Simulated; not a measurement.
System: zinc-blende HgSe. Method: LC-ωPBE (plane waves, PAW).

Settings: plane-wave cutoff 460 eV, 8×8×8 k mesh, Fermi–Dirac smearing 0.01 eV, scalar-relativistic PAW data made under PBE.

Computed at the level's own relaxed cell.

Question: What does this level give for the pressure derivative B′ of the bulk modulus, lattice constant a, bulk modulus, band gap and equilibrium volume per atom?

Answer: 
- pressure derivative B′ of the bulk modulus = 4.7
- lattice constant a = 6.062 Å
- bulk modulus = 65.5 GPa
- band gap = 4.01 eV (on the SCF k mesh)
- equilibrium volume per atom = 27.84 Å³/atom

Measured, for comparison: lattice constant a 6.085 Å, equilibrium volume per atom 28.16 Å³/atom (293 K, no zero-point or thermal correction; as tabulated in Cardona et al. (2009), arXiv:0908.2634); bulk modulus 50 GPa (temperature not stated, no zero-point or thermal correction, our sources range from 48.5 to 51.6; as tabulated in Toher et al. (2017), arXiv:1611.05714). Computed (rounded) less measured: lattice constant a -0.4 %, bulk modulus +31 % (+27 % to +35 % over the range), equilibrium volume per atom -1.1 %. A static lattice is as a rule a little smaller and stiffer than an uncorrected measurement, which accounts for a part of the differences in all three.

Real HgSe is a semimetal with inverted bands and no gap, so the wide gap here is a failure of this level, whose full long-range exchange is unscreened. Spin–orbit coupling is not included; with these elements it can move the gap by several tenths of an eV, far too little to explain the miss.

The program is a quantum-chemistry and plane-wave code.
